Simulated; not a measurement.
System: CaCl₂ (Pnnm, No. 58). Method: PBE0 (plane waves, PAW).

Numerical settings: plane-wave cutoff 500 eV, 4×4×6 k mesh (along the axes of the cell as run), gaussian smearing 0.02 eV, scalar-relativistic PAW data made under PBE.

Cell (relaxed with r²SCAN):

```
CaCl2
1.0
    6.24949     0.00000     0.00000
    0.00000     6.49077     0.00000
    0.00000     0.00000     4.15498
Ca Cl
2 4
Direct
  0.50000   0.50000   0.50000
  0.00000   0.00000   0.00000
  0.77282   0.16812   0.50000
  0.22718   0.83188   0.50000
  0.27282   0.33188   0.00000
  0.72718   0.66812   0.00000
```

Problem. Estimate the band gap that the calculation returns.

Solution. 
- band gap: 7.78 eV (on the SCF k mesh)

Measured, for comparison: band gap 6.9 eV (temperature not stated, no zero-point or thermal correction; as tabulated in Aguado et al. (1999), arXiv:cond-mat/9901145). Computed (rounded) less measured: band gap +0.88 eV.

Note: cell and atoms aren't relaxed at this level (pressure 0.4 GPa).

The computed numbers hold no vibrational or temperature effects.

Cost on a shared machine: around 12 core-minutes (rough).
